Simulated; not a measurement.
# B2H (doublet): one geometry, many settings at scale of all distances = 1.297

Aim: run B2H (doublet) at one geometry under a spread of methods and options, and see what each costs and gives.

Computed with an electronic-structure code, Gaussian basis. Level: the settings change from run to run.

11 further runs of the same task are left out: 9 that didn't finish, 2 set aside as unsound or not needed.

## 1. The system

The geometry derives from a PBE0/def2-TZVP stationary point (not a proven minimum). All distances are scaled together.

3 atoms, charge 0, spin multiplicity 2.

Atoms are counted from 1 here; the program's logs count them from 0.

No contacts short enough for the rule that draws bonds.

## 2. BCCD(T) on UHF/6-31G

Input file in.yaml:

```yaml
crystal:
  periodic: [false, false, false]
  atoms:
    - {symbol: B, position_ang: [0.000000, 0.000000, 0.149271]}
    - {symbol: B, position_ang: [0.000000, 0.000000, -1.825687]}
    - {symbol: H, position_ang: [0.000000, 0.000000, 1.676416]}
basis:
  gaussian: {orbitals: 6-31G, fitting: {mean_field: def2-universal-jkfit}}
magnetization: {spin_polarized: true, initial_magnetization: 1}
correlation: {method: bccd_t, electrons: outside_noble_gas, diis_vectors: 1}
```

On the command line:

```
> dft run in.yaml --threads 1 --pin off --events-out ev --progress --plain --max-ram 2393MiB
```

Output (excerpt; [...] marks lines left out):

```text
Functional definition: HF
  name "HF"
  cite "Fock, Z. Phys. 61, 126 (1930) doi:10.1007/BF01340294"
  parent pbe
[...]
168 factors; integrals over basis functions are off by at most 1.0e-1 eV
[...]
mean field -1351.54941012 eV, -49.6685247089 hartree, gradient 2.7e-6 eV, S^2 1.343671; 26 other end points of the search recorded, 0 dependent functions left out
determinant -1351.54941012 eV, -49.6685247089 hartree, with singles and doubles -1354.42206492 eV, -49.7740928255 hartree
determinant -1350.97383325 eV, -49.6473726491 hartree, with singles and doubles -1353.75177130 eV, -49.7494599894 hartree
determinant -1350.77586010 eV, -49.6400972698 hartree, with singles and doubles -1354.05446831 eV, -49.7605838994 hartree
determinant -1350.68985802 eV, -49.6369367518 hartree, with singles and doubles -1353.29229215 eV, -49.7325744419 hartree
determinant -1350.42588737 eV, -49.6272360092 hartree, with singles and doubles -1353.81306764 eV, -49.7517125883 hartree
determinant -1350.35229372 eV, -49.6245314924 hartree, with singles and doubles -1353.71101569 eV, -49.7479622482 hartree
determinant -1350.35080267 eV, -49.6244766975 hartree, with singles and doubles -1353.82699590 eV, -49.7522244426 hartree
determinant -1350.34047025 eV, -49.6240969879 hartree, with singles and doubles -1353.71448285 eV, -49.7480896641 hartree
determinant -1350.26192318 eV, -49.6212104365 hartree, with singles and doubles -1353.85433728 eV, -49.7532292197 hartree
determinant -1350.07672285 eV, -49.6144044498 hartree, with singles and doubles -1353.19466070 eV, -49.7289865525 hartree
determinant -1349.54195055 eV, -49.5947519302 hartree, with singles and doubles -1353.39081204 eV, -49.7361949814 hartree
determinant -1348.72146771 eV, -49.5645997420 hartree, with singles and doubles -1351.58636621 eV, -49.6698828199 hartree
determinant -1351.54941012 eV, -49.6685247089 hartree, with singles and doubles -1354.47634048 eV, -49.7760874156 hartree
determinant -1350.77586010 eV, -49.6400972698 hartree, with singles and doubles -1354.36199340 eV, -49.7718852380 hartree
2 core orbitals not correlated: weight in the atoms' cores, before any rotation towards them, 1.000 or more for the frozen orbitals, at most 0.000 for the correlated occupied ones
reference -1351.54941012 eV, -49.6685247089 hartree; 4, 3 occupied and 14, 15 virtual orbitals, 168 factors
second order -1.82826246 eV of doubles, -0.00000000 eV of singles
cycle   1  -3.03553364 eV  change   -1.1e-1 eV  update   4.0e-2
[...]
cycle  79  -2.93210313 eV  change   -8.2e-9 eV  update   2.0e-6
perturbative correction -0.11310394 eV, -0.0041564930 hartree
Total energy: -1354.59461719 eV, -49.7804340044 hartree
```

It took 1.7 s on 1 thread of Arm Neoverse V1, shared host.

From the report: ⟨S²⟩ of the determinant 1.344 (pure doublet: 0.75); correlation -3.0452 eV; largest double amplitude 0.08. The determinant is far from a pure spin state, so its energy mixes those of several spin states (harmless only where they are near-degenerate, as at dissociation).

## 3. CASSCF(3,2)/cc-pVDZ

Input file in.yaml:

```yaml
crystal:
  periodic: [false, false, false]
  atoms:
    - {symbol: B, position_ang: [0.000000, 0.000000, 0.149271]}
    - {symbol: B, position_ang: [0.000000, 0.000000, -1.825687]}
    - {symbol: H, position_ang: [0.000000, 0.000000, 1.676416]}
basis:
  gaussian: {orbitals: cc-pVDZ}
magnetization: {spin_polarized: false, initial_magnetization: 1}
correlation: {active_space: {window: {electrons: 3, orbitals: 2}}}
```

The command is unchanged.

Output:

```text
Functional definition: HF
  name "HF"
  cite "Fock, Z. Phys. 61, 126 (1930) doi:10.1007/BF01340294"
  parent pbe
  exchange = exact_x
  correlation = 0
312 factors; integrals over basis functions are off by at most 1.1e-3 eV
mean field evaluation 1: about -1350.9387 eV, gradient 9.0e0 eV
mean field evaluation 2: about -1350.9387 eV, gradient 9.0e0 eV
mean field evaluation 4: about -1351.8020 eV, gradient 1.7e0 eV
mean field evaluation 8: about -1351.9030 eV, gradient 1.2e-1 eV
mean field evaluation 16: about -1347.1369 eV, gradient 7.2e-2 eV
mean field evaluation 32: about -1347.1364 eV, gradient 1.1e-6 eV
mean field evaluation 64: about -1345.1040 eV, gradient 6.6e0 eV
mean field -1351.90320925 eV, -49.6815265869 hartree, gradient 2.4e-6 eV, S^2 0.750000; 7 other end points of the search recorded, 0 dependent functions left out
reference -1351.90320925 eV, -49.6815265869 hartree; 6, 5 occupied and 27, 28 virtual orbitals, 312 factors
state -1351.90320925 eV, -49.6815265869 hartree
Total energy: -1351.90320925 eV, -49.6815265869 hartree
```

It took 0.54 s on 1 thread of Arm Neoverse V1, shared host.

From the report: 2 determinants; active occupations 2.00, 1.00. With so small a space the active step adds no correlation: the energy is the mean field's.

## 4. CISD/6-31G

Changes to in.yaml since step 3:

```diff
@@ -7,4 +7,4 @@
 basis:
-  gaussian: {orbitals: cc-pVDZ}
+  gaussian: {orbitals: 6-31G, point_charges: [{charge: -0.50, position_ang: [3.736, -0.593, 0.398]}]}
 magnetization: {spin_polarized: false, initial_magnetization: 1}
-correlation: {active_space: {window: {electrons: 3, orbitals: 2}}}
+correlation: {active_space: {ras: {orbitals: [3, 1, 14], electrons: 7, max_holes: 2, max_particles: 2}, fixed_orbitals: true}}
```

Same command.

Output:

```text
Functional definition: HF
  name "HF"
  cite "Fock, Z. Phys. 61, 126 (1930) doi:10.1007/BF01340294"
  parent pbe
  exchange = exact_x
  correlation = 0
284 factors; integrals over basis functions are off by at most 3.0e-4 eV
mean field evaluation 1: about -1350.5103 eV, gradient 8.5e0 eV
mean field evaluation 2: about -1350.5106 eV, gradient 8.5e0 eV
mean field evaluation 4: about -1351.2578 eV, gradient 1.5e0 eV
mean field evaluation 8: about -1351.3825 eV, gradient 2.0e-1 eV
mean field evaluation 16: about -1351.3732 eV, gradient 1.9e-1 eV
mean field evaluation 32: about -1351.2655 eV, gradient 2.8e-4 eV
mean field -1351.38289655 eV, -49.6624054478 hartree, gradient 7.3e-6 eV, S^2 0.750000; 5 other end points of the search recorded, 0 dependent functions left out
reference -1351.38289655 eV, -49.6624054478 hartree; 6, 5 occupied and 14, 15 virtual orbitals, 284 factors
state -1354.40318694 eV, -49.7733990726 hartree
Total energy: -1354.40318694 eV, -49.7733990726 hartree
```

It took 0.33 s on 1 thread of Arm Neoverse V1, shared host.

From the report: 4,890 determinants.

## 5. NEVPT4(SD)(3,6)/6-31G

Input file in.yaml:

```yaml
crystal:
  periodic: [false, false, false]
  atoms:
    - {symbol: B, position_ang: [0.000000, 0.000000, 0.149271]}
    - {symbol: B, position_ang: [0.000000, 0.000000, -1.825687]}
    - {symbol: H, position_ang: [0.000000, 0.000000, 1.676416]}
basis:
  gaussian: {orbitals: 6-31G}
magnetization: {spin_polarized: false, initial_magnetization: 1}
correlation: {method: fic_nevpt4_sd, electrons: outside_noble_gas, active_space: {window: {electrons: 3, orbitals: 6}}}
scf: {lower_state_search: full}
```

Launched as before.

Output (excerpt; [...] marks lines left out):

```text
Functional definition: HF
  name "HF"
  cite "Fock, Z. Phys. 61, 126 (1930) doi:10.1007/BF01340294"
  parent pbe
[...]
284 factors; integrals over basis functions are off by at most 3.0e-4 eV
[...]
mean field -1351.24577108 eV, -49.6573661798 hartree, gradient 4.4e-6 eV, S^2 0.750000; 15 other end points of the search recorded, 0 dependent functions left out
reference -1351.24577108 eV, -49.6573661798 hartree; 6, 5 occupied and 14, 15 virtual orbitals, 284 factors
state -1352.34873558 eV, -49.6978993776 hartree
state -1352.34873558 eV, -49.6978993776 hartree; corrected -1354.44528530 eV, -49.7749461589 hartree
Total energy: -1354.44528530 eV, -49.7749461589 hartree
```

Wall time 1.3 s (1 thread of Arm Neoverse V1, shared host).

From the report: 28 determinants; active occupations 1.86, 1.00, 0.07, 0.05, 0.01, 0.00.

## 6. CCSD on ROHF/6-31G*

Input file in.yaml:

```yaml
crystal:
  periodic: [false, false, false]
  atoms:
    - {symbol: B, position_ang: [0.000000, 0.000000, 0.149271]}
    - {symbol: B, position_ang: [0.000000, 0.000000, -1.825687]}
    - {symbol: H, position_ang: [0.000000, 0.000000, 1.676416]}
basis:
  gaussian: {orbitals: "6-31G*"}
magnetization: {spin_polarized: false, initial_magnetization: 1}
correlation: {method: ccsd, electrons: outside_noble_gas}
accuracy: high
output: {forces: true}
```

Launched as before.

Output (excerpt; [...] marks lines left out):

```text
Functional definition: HF
  name "HF"
  cite "Fock, Z. Phys. 61, 126 (1930) doi:10.1007/BF01340294"
  parent pbe
[...]
599 factors; integrals over basis functions are off by at most 2.8e-9 eV
[...]
mean field -1351.52608842 eV, -49.6676676521 hartree, gradient 4.5e-8 eV, S^2 0.750000; 9 other end points of the search recorded, 0 dependent functions left out
[...]
determinant -1351.52608842 eV, -49.6676676521 hartree, with singles and doubles -1355.69614271 eV, -49.8209143209 hartree
determinant -1349.64864241 eV, -49.5986727838 hartree, with singles and doubles -1354.36596724 eV, -49.7720312738 hartree
determinant -1346.63173812 eV, -49.4878035962 hartree, with singles and doubles -1352.09575085 eV, -49.6886023603 hartree
determinant -1351.49743008 eV, -49.6666144775 hartree, with singles and doubles -1355.69606178 eV, -49.8209113467 hartree
[...]
unrestricted determinant -1351.87646205 eV, -49.6805436455 hartree, S^2 1.3639
2 core orbitals not correlated: weight in the atoms' cores, before any rotation towards them, 1.000 or more for the frozen orbitals, at most 0.000 for the correlated occupied ones
reference -1351.52608842 eV, -49.6676676521 hartree; 4, 3 occupied and 26, 27 virtual orbitals, 599 factors
second order -3.03328725 eV of doubles, -0.04333868 eV of singles
cycle   1  -4.16966935 eV  change    3.9e-6 eV  update   4.1e-6
[...]
cycle  16  -4.16966652 eV  change  -9.2e-11 eV  update  3.2e-10
[...]
Total energy: -1355.69575494 eV, -49.8209000703 hartree
Atom 0 at     0.000000     0.000000     0.149271 Å, force    -0.000000     0.000000     1.251427 eV/Å
Atom 1 at     0.000000     0.000000    -1.825687 Å, force     0.000000    -0.000000     2.304288 eV/Å
Atom 2 at     0.000000     0.000000     1.676416 Å, force     0.000000    -0.000000    -3.555715 eV/Å
Dipole moment:     0.000000    -0.000000     0.213786 e Å
```

Wall time 3.6 s (1 thread of Arm Neoverse V1, shared host).

From the report: correlation -4.1697 eV; T1 0.032; largest double amplitude 0.08.

## 7. NEVPT4(SD)(1,7)/6-31G

Changes to in.yaml since step 6:

```diff
@@ -7,6 +7,5 @@
 basis:
-  gaussian: {orbitals: "6-31G*"}
+  gaussian: {orbitals: 6-31G}
 magnetization: {spin_polarized: false, initial_magnetization: 1}
-correlation: {method: ccsd, electrons: outside_noble_gas}
+correlation: {method: fic_nevpt4_sd, electrons: outside_noble_gas, active_space: {window: {electrons: 1, orbitals: 7}}}
 accuracy: high
-output: {forces: true}
```

Launched as before.

Output (excerpt; [...] marks lines left out):

```text
Functional definition: HF
  name "HF"
  cite "Fock, Z. Phys. 61, 126 (1930) doi:10.1007/BF01340294"
  parent pbe
[...]
459 factors; integrals over basis functions are off by at most 3.4e-9 eV
[...]
mean field -1351.24578453 eV, -49.6573666743 hartree, gradient 1.9e-8 eV, S^2 0.750000; 9 other end points of the search recorded, 0 dependent functions left out
reference -1351.24578453 eV, -49.6573666743 hartree; 6, 5 occupied and 14, 15 virtual orbitals, 459 factors
state -1351.24578453 eV, -49.6573666743 hartree
state -1351.24578453 eV, -49.6573666743 hartree; corrected -1354.19303487 eV, -49.7656761265 hartree
WARN: 6 active orbitals are nearly empty or full. The corrections depend on them more than the energy does, and are more stable in an active space without them
Total energy: -1354.19303487 eV, -49.7656761265 hartree
```

Wall time 1.1 s (1 thread of Arm Neoverse V1, shared host).

From the report: 3 determinants; active occupations 1.00, 0.00, 0.00, 0.00, 0.00, 0.00, 0.00. 

## 8. CISD/6-31G

Changes to in.yaml since step 7:

```diff
@@ -9,3 +9,3 @@
 magnetization: {spin_polarized: false, initial_magnetization: 1}
-correlation: {method: fic_nevpt4_sd, electrons: outside_noble_gas, active_space: {window: {electrons: 1, orbitals: 7}}}
-accuracy: high
+correlation: {active_space: {ras: {orbitals: [5, 1, 14], electrons: 11, max_holes: 2, max_particles: 2}, fixed_orbitals: true}}
+output: {forces: true}
```

Launched as before.

Output (excerpt; [...] marks lines left out):

```text
Functional definition: HF
  name "HF"
  cite "Fock, Z. Phys. 61, 126 (1930) doi:10.1007/BF01340294"
  parent pbe
[...]
284 factors; integrals over basis functions are off by at most 3.0e-4 eV
[...]
mean field -1351.24577108 eV, -49.6573661798 hartree, gradient 4.4e-6 eV, S^2 0.750000; 9 other end points of the search recorded, 0 dependent functions left out
reference -1351.24577108 eV, -49.6573661798 hartree; 6, 5 occupied and 14, 15 virtual orbitals, 284 factors
state -1354.32677608 eV, -49.7705910251 hartree
[...]
Total energy: -1354.32677608 eV, -49.7705910251 hartree
Atom 0 at     0.000000     0.000000     0.149271 Å, force     0.000000     0.000000     1.615094 eV/Å
Atom 1 at     0.000000     0.000000    -1.825687 Å, force    -0.000000    -0.000000     1.768552 eV/Å
Atom 2 at     0.000000     0.000000     1.676416 Å, force     0.000000     0.000000    -3.383646 eV/Å
Dipole moment:    -0.000000    -0.000000     0.185681 e Å
```

Wall time 0.84 s (1 thread of Arm Neoverse V1, shared host).

From the report: 4,469 determinants.

## 9. CCSDT on ROHF/6-31G

Changes to in.yaml since step 8:

```diff
@@ -9,3 +9,2 @@
 magnetization: {spin_polarized: false, initial_magnetization: 1}
-correlation: {active_space: {ras: {orbitals: [5, 1, 14], electrons: 11, max_holes: 2, max_particles: 2}, fixed_orbitals: true}}
-output: {forces: true}
+correlation: {method: ccsdt, electrons: outside_noble_gas}
```

Launched as before.

Output (excerpt; [...] marks lines left out):

```text
Functional definition: HF
  name "HF"
  cite "Fock, Z. Phys. 61, 126 (1930) doi:10.1007/BF01340294"
  parent pbe
[...]
443 factors; integrals over basis functions are off by at most 1.4e-7 eV
[...]
mean field -1351.24578454 eV, -49.6573666747 hartree, gradient 4.4e-6 eV, S^2 0.750000; 9 other end points of the search recorded, 0 dependent functions left out
[...]
determinant -1351.24578454 eV, -49.6573666747 hartree, with singles and doubles -1354.48787304 eV, -49.7765112295 hartree
determinant -1349.43342123 eV, -49.5907635513 hartree, with singles and doubles -1353.38106732 eV, -49.7358368692 hartree
determinant -1346.45038140 eV, -49.4811388595 hartree, with singles and doubles -1351.06419228 eV, -49.6506932819 hartree
determinant -1351.22881722 eV, -49.6567431369 hartree, with singles and doubles -1354.48802067 eV, -49.7765166547 hartree
determinant -1351.22881722 eV, -49.6567431369 hartree, with singles and doubles -1354.48587717 eV, -49.7764378826 hartree
determinant -1351.24578454 eV, -49.6573666747 hartree, with singles and doubles -1354.48611254 eV, -49.7764465324 hartree
unrestricted determinant -1351.54969250 eV, -49.6685350862 hartree, S^2 1.3440
2 core orbitals not correlated: weight in the atoms' cores, before any rotation towards them, 1.000 or more for the frozen orbitals, at most 0.000 for the correlated occupied ones
reference -1351.24578454 eV, -49.6573666747 hartree; 4, 3 occupied and 14, 15 virtual orbitals, 443 factors
second order -2.13797528 eV of doubles, -0.02244983 eV of singles
cycle   1  -2.76290896 eV  change   -6.0e-1 eV  update   9.5e-2
[...]
cycle  22  -3.39826746 eV  change   -5.7e-8 eV  update   4.6e-7
Total energy: -1354.64405200 eV, -49.7822507004 hartree
```

Run time: 1.8 s. Hardware: 1 thread of Arm Neoverse V1, shared host.

From the report: correlation -3.3983 eV; T1 0.038; largest double amplitude 0.10.

## 10. CCSDTQ on UHF/STO-3G

Input file in.yaml:

```yaml
crystal:
  periodic: [false, false, false]
  atoms:
    - {symbol: B, position_ang: [0.000000, 0.000000, 0.149271]}
    - {symbol: B, position_ang: [0.000000, 0.000000, -1.825687]}
    - {symbol: H, position_ang: [0.000000, 0.000000, 1.676416]}
basis:
  gaussian: {orbitals: STO-3G}
magnetization: {spin_polarized: true, initial_magnetization: 1}
correlation: {method: ccsdtq, electrons: valence}
accuracy: high
output: {forces: true}
```

The command is unchanged.

Output (excerpt; [...] marks lines left out):

```text
Functional definition: HF
  name "HF"
  cite "Fock, Z. Phys. 61, 126 (1930) doi:10.1007/BF01340294"
  parent pbe
[...]
167 factors; integrals over basis functions are off by at most 1.1e-8 eV
[...]
mean field -1331.98283131 eV, -48.9494662004 hartree, gradient 2.9e-8 eV, S^2 1.340427; 26 other end points of the search recorded, 0 dependent functions left out
determinant -1331.98283131 eV, -48.9494662004 hartree, with singles and doubles -1334.57563682 eV, -49.0447500453 hartree
determinant -1331.81564038 eV, -48.9433220470 hartree, with singles and doubles -1334.61251910 eV, -49.0461054441 hartree
determinant -1331.36590979 eV, -48.9267947526 hartree, with singles and doubles -1333.68988002 eV, -49.0121990833 hartree
determinant -1331.18948429 eV, -48.9203112350 hartree, with singles and doubles -1333.34433463 eV, -48.9995005246 hartree
[...]
2 core orbitals not correlated: weight in the atoms' cores, before any rotation towards them, 1.000 or more for the frozen orbitals, at most 0.000 for the correlated occupied ones
reference -1331.98283131 eV, -48.9494662004 hartree; 4, 3 occupied and 5, 6 virtual orbitals, 167 factors
second order -1.36642620 eV of doubles, -0.00000000 eV of singles
cycle   1  -1.87890627 eV  change   -5.1e-1 eV  update   9.1e-2
[...]
cycle 163  -2.83285956 eV  change   1.2e-10 eV  update  1.3e-10
[...]
WARN: the results are in doubt because the forces break the atoms' symmetry
Total energy: -1334.81569087 eV, -49.0535718690 hartree
Atom 0 at     0.000000     0.000000     0.149271 Å, force    -0.000755     0.000000     1.621441 eV/Å
Atom 1 at     0.000000     0.000000    -1.825687 Å, force     0.000329    -0.000000     2.972147 eV/Å
Atom 2 at     0.000000     0.000000     1.676416 Å, force     0.000426    -0.000000    -4.593588 eV/Å
Dipole moment:    -0.000036     0.000000     0.048642 e Å
In doubt: the forces break the atoms' symmetry
```

It took 64 s on 1 thread of Arm Neoverse V1, shared host.

From the report: ⟨S²⟩ of the determinant 1.340 (pure doublet: 0.75); correlation -2.8329 eV; T1 0.138; largest double amplitude 0.12. The determinant is far from a pure spin state, so its energy mixes those of several spin states (harmless only where they are near-degenerate, as at dissociation). Mind the lines of doubt at the end of the log.

## 11. The runs in one table

Where basis and cores are those of an earlier FCI/6-31G run (-1354.6539 eV), and the state is the same kind, the miss against it is given. † marks a result that the program doubts.

```tsv
level	correlated	functions	energy (eV)	from FCI (meV)	time
BCCD(T) on UHF/6-31G	outside noble gas	20	-1354.5946	59.2	1.7 s
CASSCF(3,2)/cc-pVDZ		33	-1351.9032		0.54 s
CISD/6-31G (beside a point charge)	outside noble gas	20	-1354.4032		0.33 s
NEVPT4(SD)(3,6)/6-31G	outside noble gas	20	-1354.4453	208.6	1.3 s
CCSD on ROHF/6-31G*	outside noble gas	32	-1355.6958		3.6 s
NEVPT4(SD)(1,7)/6-31G †	outside noble gas	20	-1354.1930	460.8	1.1 s
CISD/6-31G	all	20	-1354.3268		0.84 s
CCSDT on ROHF/6-31G	outside noble gas	20	-1354.6441	9.8	1.8 s
CCSDTQ on UHF/STO-3G †	valence	11	-1334.8157		64 s
```

## 12. Outcome

| quantity | value |
| --- | --- |
| runs | 9 |
| quickest | CISD/6-31G (beside a point charge), 0.33 s |
| slowest | CCSDTQ on UHF/STO-3G †, 64 s |

Total energies in different bases, with other cores or another treatment of relativity can't be set against each other. CCSDTQ on UHF/STO-3G † took 194 times as long as CISD/6-31G (beside a point charge); the jobs differ in more than the method. Among the correlated runs with a miss given, it spans +10 to +461 meV.
